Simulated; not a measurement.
**BCCl (triplet): one geometry, many settings**

Aim: run BCCl (triplet) at one geometry under a spread of methods and options, and see what each costs and gives.

Computed with an electronic-structure code, Gaussian basis. Level: the settings change from run to run.

25 further runs of the same task are left out: 12 that didn't finish, 13 set aside as unsound or not needed.

## 1. The system

The geometry is a PBE0/def2-TZVP stationary point (not a proven minimum).

3 atoms, charge 0, spin multiplicity 3.

Atoms are counted from 1 here; the program's logs count them from 0.

Bond lengths: C1–B2 1.456 Å, B2–Cl3 1.674 Å. Angles: C1–B2–Cl3 180.0°.

Geometry (Å):

```
C     0.0000    0.0000   -1.5286
B     0.0000    0.0000   -0.0726
Cl    0.0000    0.0000    1.6012
```

## 2. MP2 on UHF/cc-pVDZ

Contents of in.yaml:

```yaml
crystal:
  periodic: [false, false, false]
  atoms:
    - {symbol: C, position_ang: [0.000000, 0.000000, -1.528560]}
    - {symbol: B, position_ang: [0.000000, 0.000000, -0.072637]}
    - {symbol: Cl, position_ang: [0.000000, 0.000000, 1.601197]}
basis:
  gaussian: {orbitals: cc-pVDZ}
magnetization: {spin_polarized: true, initial_magnetization: 2}
correlation: {method: mp2, electrons: valence}
```

On the command line:

```console
$ dft run in.yaml --threads 1 --pin off --events-out ev --progress --plain --max-ram 2393MiB
```

The program printed:

```text
Functional definition: HF
  name "HF"
  cite "Fock, Z. Phys. 61, 126 (1930) doi:10.1007/BF01340294"
  parent pbe
  exchange = exact_x
  correlation = 0
460 factors; integrals over basis functions are off by at most 1.3e-3 eV
mean field evaluation 1: about -14201.1934 eV, gradient 1.1e1 eV
mean field evaluation 2: about -14201.1961 eV, gradient 1.1e1 eV
mean field evaluation 4: about -14202.3870 eV, gradient 1.8e0 eV
mean field evaluation 8: about -14202.4511 eV, gradient 1.4e-1 eV
mean field evaluation 16: about -14201.8887 eV, gradient 9.9e-2 eV
mean field evaluation 32: about -14201.8635 eV, gradient 9.0e-1 eV
mean field -14202.45156756 eV, -521.9304683403 hartree, gradient 2.0e-6 eV, S^2 2.009466; 4 other end points of the search recorded, 0 dependent functions left out
7 core orbitals not correlated: weight in the atoms' cores, before any rotation towards them, 1.000 or more for the frozen orbitals, at most 0.000 for the correlated occupied ones
reference -14202.45156756 eV, -521.9304683403 hartree; 8, 6 occupied and 31, 33 virtual orbitals, 460 factors
second order -7.55833109 eV of doubles, -0.00000000 eV of singles
Total energy: -14210.00989864 eV, -522.2082318845 hartree
```

Run time: 6.5 s. Hardware: 1 thread of Intel Xeon at 2.50GHz, shared host.

From the report: ⟨S²⟩ of the determinant 2.009 (pure triplet: 2.00).

## 3. MP2 on UHF/cc-pVDZ

in.yaml, as its differences from that of step 2:

```diff
@@ -9,2 +9,3 @@
 magnetization: {spin_polarized: true, initial_magnetization: 2}
-correlation: {method: mp2, electrons: valence}
+correlation: {method: mp2, electrons: outside_noble_gas}
+output: {forces: true}
```

Launched as before.

The program printed, cut to the lines that bear on the results:

```text
Functional definition: HF
  name "HF"
  cite "Fock, Z. Phys. 61, 126 (1930) doi:10.1007/BF01340294"
  parent pbe
[...]
460 factors; integrals over basis functions are off by at most 1.3e-3 eV
[...]
mean field -14202.45156756 eV, -521.9304683403 hartree, gradient 2.0e-6 eV, S^2 2.009466; 4 other end points of the search recorded, 0 dependent functions left out
7 core orbitals not correlated: weight in the atoms' cores, before any rotation towards them, 1.000 or more for the frozen orbitals, at most 0.000 for the correlated occupied ones
reference -14202.45156756 eV, -521.9304683403 hartree; 8, 6 occupied and 31, 33 virtual orbitals, 460 factors
second order -7.55833109 eV of doubles, -0.00000000 eV of singles
[...]
Total energy: -14210.00989864 eV, -522.2082318845 hartree
Atom 0 at     0.000000     0.000000    -1.528560 Å, force    -0.000000    -0.000000    -0.755984 eV/Å
Atom 1 at     0.000000     0.000000    -0.072637 Å, force     0.000000     0.000000     0.107083 eV/Å
Atom 2 at     0.000000     0.000000     1.601197 Å, force    -0.000000    -0.000000     0.648901 eV/Å
Dipole moment:     0.000000     0.000000     0.720557 e Å
```

Wall time 9 s (1 thread of Intel Xeon at 2.50GHz, shared host).

From the report: ⟨S²⟩ of the determinant 2.009 (pure triplet: 2.00).

## 4. CCSD(T) on ROHF/STO-3G

Contents of in.yaml:

```yaml
crystal:
  periodic: [false, false, false]
  atoms:
    - {symbol: C, position_ang: [0.000000, 0.000000, -1.528560]}
    - {symbol: B, position_ang: [0.000000, 0.000000, -0.072637]}
    - {symbol: Cl, position_ang: [0.000000, 0.000000, 1.601197]}
basis:
  gaussian: {orbitals: STO-3G}
magnetization: {spin_polarized: false, initial_magnetization: 2}
correlation: {method: ccsd_t, electrons: all}
accuracy: high
scf: {lower_state_search: light}
```

The command is unchanged.

The program printed, cut to the lines that bear on the results:

```text
Functional definition: HF
  name "HF"
  cite "Fock, Z. Phys. 61, 126 (1930) doi:10.1007/BF01340294"
  parent pbe
[...]
324 factors; integrals over basis functions are off by at most 3.1e-8 eV
[...]
mean field -14045.54882567 eV, -516.1643989285 hartree, gradient 5.6e-8 eV, S^2 2.000000; 7 other end points of the search recorded, 0 dependent functions left out
[...]
determinant -14045.54882567 eV, -516.1643989285 hartree, with singles and doubles -14048.32125154 eV, -516.2662836998 hartree
determinant -14044.97757338 eV, -516.1434057942 hartree, with singles and doubles -14048.49012831 eV, -516.2724898068 hartree
determinant -14045.54882567 eV, -516.1643989285 hartree, with singles and doubles -14048.32112809 eV, -516.2662791633 hartree
determinant -14044.97757338 eV, -516.1434057942 hartree, with singles and doubles -14048.49723163 eV, -516.2727508491 hartree
[...]
unrestricted determinant -14045.80188310 eV, -516.1736986174 hartree, S^2 2.5139
reference -14044.97757338 eV, -516.1434057942 hartree; 15, 13 occupied and 4, 6 virtual orbitals, 324 factors
second order -2.74626141 eV of doubles, -0.03801363 eV of singles
cycle   1  -3.51965432 eV  change    3.9e-6 eV  update   2.1e-6
[...]
cycle  14  -3.51965054 eV  change   5.6e-10 eV  update   2.5e-9
perturbative correction -0.08792616 eV, -0.0032312267 hartree
Total energy: -14048.58515008 eV, -516.2759817926 hartree
```

Run time: 16 s. Hardware: 1 thread of Intel Xeon at 2.50GHz, shared host.

From the report: correlation -3.6076 eV; T1 0.022; largest double amplitude 0.19.

## 5. CASSCF(4,8)/cc-pVDZ

Contents of in.yaml:

```yaml
crystal:
  periodic: [false, false, false]
  atoms:
    - {symbol: C, position_ang: [0.000000, 0.000000, -1.528560]}
    - {symbol: B, position_ang: [0.000000, 0.000000, -0.072637]}
    - {symbol: Cl, position_ang: [0.000000, 0.000000, 1.601197]}
basis:
  gaussian: {orbitals: cc-pVDZ}
magnetization: {spin_polarized: false, initial_magnetization: 2}
correlation: {active_space: {window: {electrons: 4, orbitals: 8}, states: [{multiplicity: 3, weights: [1, 1, 1]}, {multiplicity: 5, weights: [1]}]}}
```

Same command.

The program printed:

```text
Functional definition: HF
  name "HF"
  cite "Fock, Z. Phys. 61, 126 (1930) doi:10.1007/BF01340294"
  parent pbe
  exchange = exact_x
  correlation = 0
845 factors; integrals over basis functions are off by at most 1.9e-7 eV
mean field evaluation 1: about -14201.3297 eV, gradient 1.4e1 eV
mean field evaluation 2: about -14201.3323 eV, gradient 1.4e1 eV
mean field evaluation 4: about -14202.3224 eV, gradient 2.5e0 eV
mean field evaluation 8: about -14202.3658 eV, gradient 1.2e-1 eV
mean field evaluation 16: about -14201.5131 eV, gradient 2.6e-2 eV
mean field evaluation 32: about -14202.2068 eV, gradient 2.7e0 eV
mean field -14202.36586091 eV, -521.9273186790 hartree, gradient 2.7e-6 eV, S^2 2.000000; 7 other end points of the search recorded, 0 dependent functions left out
reference -14202.36586091 eV, -521.9273186790 hartree; 15, 13 occupied and 31, 33 virtual orbitals, 845 factors
state -14203.57258075 eV, -521.9716648152 hartree
state -14202.95219713 eV, -521.9488661378 hartree
state -14202.92748649 eV, -521.9479580386 hartree
state -14199.41756720 eV, -521.8189708837 hartree
Total energy: -14202.21745789 eV, -521.9218649688 hartree
```

Run time: 62 s. Hardware: 1 thread of Intel Xeon at 2.50GHz, shared host.

From the report: 784 determinants; active occupations (of the averaged states) 1.23, 1.21, 1.20, 0.29, 0.05, 0.01, 0.00, 0.00.

## 6. CCSDT(Q)/6-31G

Contents of in.yaml:

```yaml
crystal:
  periodic: [false, false, false]
  atoms:
    - {symbol: C, position_ang: [0.000000, 0.000000, -1.528560]}
    - {symbol: B, position_ang: [0.000000, 0.000000, -0.072637]}
    - {symbol: Cl, position_ang: [0.000000, 0.000000, 1.601197]}
basis:
  gaussian: {orbitals: 6-31G, point_charges: [{charge: -1.00, position_ang: [2.833, 0.063, 0.514]}]}
magnetization: {spin_polarized: true, initial_magnetization: 2}
hamiltonian: {xc: {name: PBE}}
correlation: {method: ccsdt_q, electrons: outside_noble_gas}
```

The command is unchanged.

The program printed, cut to the lines that bear on the results:

```text
Functional definition: PBE
  name "PBE"
  cite "Perdew, Burke & Ernzerhof, Phys. Rev. Lett. 77, 3865 (1996) doi:10.1103/PhysRevLett.77.3865"
  parent pbe
[...]
644 factors; integrals over basis functions are off by at most 8.7e-8 eV
[...]
mean field -14222.48775812 eV, -522.6667847626 hartree, gradient 2.6e-6 eV, S^2 2.004228; 8 other end points of the search recorded, 0 dependent functions left out
7 core orbitals not correlated: weight in the atoms' cores, before any rotation towards them, 1.000 or more for the frozen orbitals, at most 0.000 for the correlated occupied ones
reference -14200.13829339 eV, -521.8454570825 hartree; 8, 6 occupied and 16, 18 virtual orbitals, 644 factors
second order -4.06748570 eV of doubles, -0.41694086 eV of singles
cycle   1  -4.48302649 eV  change   -2.8e-2 eV  update   1.0e-1
[...]
cycle  23  -4.95926392 eV  change    9.2e-8 eV  update   1.3e-6
perturbative correction -0.01138267 eV, -0.0004183053 hartree
Total energy: -14205.10893998 eV, -522.0281249755 hartree
```

Wall time 60 s (1 thread of Intel Xeon at 2.50GHz, shared host).

From the report: ⟨S²⟩ of the determinant 2.004 (pure triplet: 2.00); correlation -4.9706 eV; T1 0.020; largest double amplitude 0.09. The orbitals are Kohn-Sham ones, so correlation energy and T1 don't compare with those on Hartree-Fock orbitals.

## 7. NEVPT2(10,7)/cc-pVDZ

Contents of in.yaml:

```yaml
crystal:
  periodic: [false, false, false]
  atoms:
    - {symbol: C, position_ang: [0.000000, 0.000000, -1.528560]}
    - {symbol: B, position_ang: [0.000000, 0.000000, -0.072637]}
    - {symbol: Cl, position_ang: [0.000000, 0.000000, 1.601197]}
basis:
  gaussian: {orbitals: cc-pVDZ}
magnetization: {spin_polarized: false, initial_magnetization: 2}
correlation: {method: sc_nevpt2, electrons: outside_noble_gas, active_space: {window: {electrons: 10, orbitals: 7}}}
```

The command is unchanged.

The program printed, cut to the lines that bear on the results:

```text
Functional definition: HF
  name "HF"
  cite "Fock, Z. Phys. 61, 126 (1930) doi:10.1007/BF01340294"
  parent pbe
[...]
460 factors; integrals over basis functions are off by at most 1.3e-3 eV
[...]
mean field -14202.36583705 eV, -521.9273178023 hartree, gradient 2.7e-6 eV, S^2 2.000000; 7 other end points of the search recorded, 0 dependent functions left out
reference -14202.36583705 eV, -521.9273178023 hartree; 15, 13 occupied and 31, 33 virtual orbitals, 460 factors
state -14202.75323711 eV, -521.9415544918 hartree
state -14202.75323711 eV, -521.9415544918 hartree; corrected -14209.59546638 eV, -522.1930017797 hartree
state -14202.75181879 eV, -521.9415023695 hartree
state -14202.75181879 eV, -521.9415023695 hartree; corrected -14209.52296286 eV, -522.1903373247 hartree
state -14202.75323711 eV, -521.9415544918 hartree; corrected -14209.59546638 eV, -522.1930017797 hartree
Total energy: -14209.59546638 eV, -522.1930017797 hartree
```

Run time: 45 s. Hardware: 1 thread of Intel Xeon at 2.50GHz, shared host.

From the report: 441 determinants; active occupations 2.00, 2.00, 2.00, 1.98, 1.00, 1.00, 0.02.

## 8. CASSCF(8,6)/cc-pVDZ

in.yaml, as its differences from that of step 7:

```diff
@@ -9,2 +9,3 @@
 magnetization: {spin_polarized: false, initial_magnetization: 2}
-correlation: {method: sc_nevpt2, electrons: outside_noble_gas, active_space: {window: {electrons: 10, orbitals: 7}}}
+correlation: {active_space: {window: {electrons: 8, orbitals: 6}}}
+accuracy: high
```

Launched as before.

The program printed:

```text
Functional definition: HF
  name "HF"
  cite "Fock, Z. Phys. 61, 126 (1930) doi:10.1007/BF01340294"
  parent pbe
  exchange = exact_x
  correlation = 0
917 factors; integrals over basis functions are off by at most 3.7e-9 eV
mean field evaluation 1: about -14201.3296 eV, gradient 1.4e1 eV
mean field evaluation 2: about -14201.3324 eV, gradient 1.4e1 eV
mean field evaluation 4: about -14202.3224 eV, gradient 2.5e0 eV
mean field evaluation 8: about -14202.3658 eV, gradient 1.2e-1 eV
mean field evaluation 16: about -14201.5131 eV, gradient 2.6e-2 eV
mean field evaluation 32: about -14202.3546 eV, gradient 1.0e0 eV
mean field -14202.36586096 eV, -521.9273186808 hartree, gradient 4.8e-8 eV, S^2 2.000000; 7 other end points of the search recorded, 0 dependent functions left out
reference -14202.36586096 eV, -521.9273186808 hartree; 15, 13 occupied and 31, 33 virtual orbitals, 917 factors
state -14202.74956507 eV, -521.9414195467 hartree
Total energy: -14202.74956507 eV, -521.9414195467 hartree
```

Run time: 45 s. Hardware: 1 thread of Intel Xeon at 2.50GHz, shared host.

From the report: 225 determinants; active occupations 2.00, 2.00, 1.98, 1.00, 1.00, 0.02.

## 9. CASSCF(4,6)/cc-pVDZ

in.yaml, as its differences from that of step 8:

```diff
@@ -7,5 +7,4 @@
 basis:
-  gaussian: {orbitals: cc-pVDZ}
+  gaussian: {orbitals: cc-pVDZ, fitting: {mean_field: def2-universal-jkfit}}
 magnetization: {spin_polarized: false, initial_magnetization: 2}
-correlation: {active_space: {window: {electrons: 8, orbitals: 6}}}
-accuracy: high
+correlation: {active_space: {window: {electrons: 4, orbitals: 6}, states: [{multiplicity: 3, weights: [1, 1, 1, 0.5]}], root: 0}}
```

Same command.

The program printed:

```text
Functional definition: HF
  name "HF"
  cite "Fock, Z. Phys. 61, 126 (1930) doi:10.1007/BF01340294"
  parent pbe
  exchange = exact_x
  correlation = 0
278 factors; integrals over basis functions are off by at most 3.6e-2 eV
mean field evaluation 1: about -14201.3320 eV, gradient 1.4e1 eV
mean field evaluation 2: about -14202.1491 eV, gradient 6.5e0 eV
mean field evaluation 4: about -14202.3600 eV, gradient 6.8e-1 eV
mean field evaluation 8: about -14202.3644 eV, gradient 2.8e-6 eV
mean field evaluation 16: about -14201.7818 eV, gradient 2.4e0 eV
mean field evaluation 32: about -14201.5066 eV, gradient 5.6e-1 eV
mean field -14202.36442134 eV, -521.9272657760 hartree, gradient 2.8e-6 eV, S^2 2.000000; 7 other end points of the search recorded, 0 dependent functions left out
reference -14202.36442134 eV, -521.9272657760 hartree; 15, 13 occupied and 31, 33 virtual orbitals, 278 factors
state -14203.39129619 eV, -521.9650027304 hartree
state -14202.77347816 eV, -521.9422983368 hartree
state -14202.76987911 eV, -521.9421660741 hartree
state -14197.60281991 eV, -521.7522801507 hartree
Total energy: -14203.39129619 eV, -521.9650027304 hartree
```

Wall time 15 s (1 thread of Intel Xeon at 2.50GHz, shared host).

From the report: 225 determinants; active occupations (of the averaged states) 1.39, 1.24, 1.11, 0.19, 0.05, 0.01.

## 10. CASSCF(6,6)/6-31G

Contents of in.yaml:

```yaml
crystal:
  periodic: [false, false, false]
  atoms:
    - {symbol: C, position_ang: [0.000000, 0.000000, -1.528560]}
    - {symbol: B, position_ang: [0.000000, 0.000000, -0.072637]}
    - {symbol: Cl, position_ang: [0.000000, 0.000000, 1.601197]}
basis:
  gaussian: {orbitals: 6-31G}
magnetization: {spin_polarized: false, initial_magnetization: 2}
correlation: {active_space: {window: {electrons: 6, orbitals: 6}}}
accuracy: high
output: {forces: true}
```

The command is unchanged.

The program printed, cut to the lines that bear on the results:

```text
Functional definition: HF
  name "HF"
  cite "Fock, Z. Phys. 61, 126 (1930) doi:10.1007/BF01340294"
  parent pbe
[...]
662 factors; integrals over basis functions are off by at most 3.3e-9 eV
[...]
mean field -14199.99079168 eV, -521.8400364949 hartree, gradient 3.3e-8 eV, S^2 2.000000; 7 other end points of the search recorded, 0 dependent functions left out
reference -14199.99079168 eV, -521.8400364949 hartree; 15, 13 occupied and 16, 18 virtual orbitals, 662 factors
state -14201.17836066 eV, -521.8836788499 hartree
[...]
Total energy: -14201.17836066 eV, -521.8836788499 hartree
Atom 0 at     0.000000     0.000000    -1.528560 Å, force     0.000000    -0.000000     2.877395 eV/Å
Atom 1 at     0.000000     0.000000    -0.072637 Å, force    -0.000000     0.000000    -5.108756 eV/Å
Atom 2 at     0.000000     0.000000     1.601197 Å, force     0.000000    -0.000000     2.231361 eV/Å
Dipole moment:    -0.000000    -0.000000    -0.058234 e Å
```

Run time: 24 s. Hardware: 1 thread of Intel Xeon at 2.50GHz, shared host.

From the report: 400 determinants; active occupations 1.98, 1.88, 1.00, 1.00, 0.12, 0.02.

## 11. All runs side by side

Where basis and cores are those of an earlier UCCSDT(Q)/cc-pVDZ run (-14211.2896 eV), and the state is the same kind, the miss against it is given.

| level | correlated | functions | energy (eV) | from UCCSDT(Q) (meV) | time |
| --- | --- | --- | --- | --- | --- |
| MP2 on UHF/cc-pVDZ | valence | 46 | -14210.0099 | 1279.7 | 6.5 s |
| MP2 on UHF/cc-pVDZ | outside noble gas | 46 | -14210.0099 | 1279.7 | 9 s |
| CCSD(T) on ROHF/STO-3G | all | 19 | -14048.5852 |  | 16 s |
| CASSCF(4,8)/cc-pVDZ (mean of several states) |  | 46 | -14202.2175 |  | 62 s |
| CCSDT(Q)/6-31G (beside a point charge, on PBE orbitals) | outside noble gas | 31 | -14205.1089 |  | 60 s |
| NEVPT2(10,7)/cc-pVDZ | outside noble gas | 46 | -14209.5955 | 1694.2 | 45 s |
| CASSCF(8,6)/cc-pVDZ |  | 46 | -14202.7496 | 8540.1 | 45 s |
| CASSCF(4,6)/cc-pVDZ (lowest root of an average) |  | 46 | -14203.3913 |  | 15 s |
| CASSCF(6,6)/6-31G |  | 31 | -14201.1784 |  | 24 s |

## 12. Summary of results

| quantity | value |
| --- | --- |
| runs | 9 |
| quickest | MP2 on UHF/cc-pVDZ, 6.5 s |
| slowest | CASSCF(4,8)/cc-pVDZ (mean of several states), 62 s |

**Reading.** Total energies in different bases, with other cores or another treatment of relativity can't be set against each other. CASSCF(4,8)/cc-pVDZ (mean of several states) took 9 times as long as MP2 on UHF/cc-pVDZ; the jobs differ in more than the method. Among the correlated runs with a miss given, it spans +1280 to +1694 meV. Hartree-Fock, CASSCF and CASCI lack dynamic correlation by design.
